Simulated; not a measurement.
The starting structures come from a database of crystals and need not be the phases stable at ambient conditions.

# FeGe: ordering temperature by several functionals

Input:

```xyz
8
Lattice="4.7158 0.0000 0.0000 0.0000 4.7158 0.0000 0.0000 0.0000 4.7158" Properties=species:S:1:pos:R:3 pbc="T T T"
Fe     0.6355     0.6355     0.6355
Fe     1.7224     4.0803     2.9934
Fe     2.9934     1.7224     4.0803
Fe     4.0803     2.9934     1.7224
Ge     3.9847     3.9847     3.9847
Ge     3.0890     0.7311     1.6268
Ge     1.6268     3.0890     0.7311
Ge     0.7311     1.6268     3.0890
```

All levels run on one cell, taken as given; the pressures of the states tabled below differ: LDA -17, PBE -5, PBEsol -12 GPa.

All runs by the program (plane waves, PAW, no spin-orbit coupling). Each level starts from the same collinear signs and may move once to an order that its couplings favour. T is the Tyablikov value of a classical Heisenberg model on couplings at constrained moments; it is listed only where the order reached is stable and of the measured type (ferro-, ferri- or compensated antiferromagnetic; the pattern itself was not checked), and not for crystals whose measured order is non-collinear or of long period.

| level | largest site moment (μB, in a sphere of 0.41 times the shortest bond) | state reached | T (K) | rough cost of the first couplings against PBE (one kind of shared host) |
|---|---|---|---|---|
| LDA | 1.13 | ferromagnetic, metal | not comparable | within a factor of 2 |
| PBE | ? | ferromagnetic, metal | not comparable | 1 |
| PBEsol | 1.23 | ferromagnetic, metal | not comparable | within a factor of 2 |

Problem. Some entries are withheld; supply them.

Solution. 
- PBE, largest site moment (μB, in a sphere of 0.41 times the shortest bond): 1.26

Problem. How do these compare with the measured Curie temperature?

Solution. Measured: 278 K (measured; H. Wilhelm, M. Baenitz, M. Schmidt et al., Physical Review Letters (2011), arXiv:1101.0674). The measured order is non-collinear or of long period, which these small collinear cells cannot hold, so no computed temperature is set against it.

The program is a quantum-chemistry and plane-wave code.
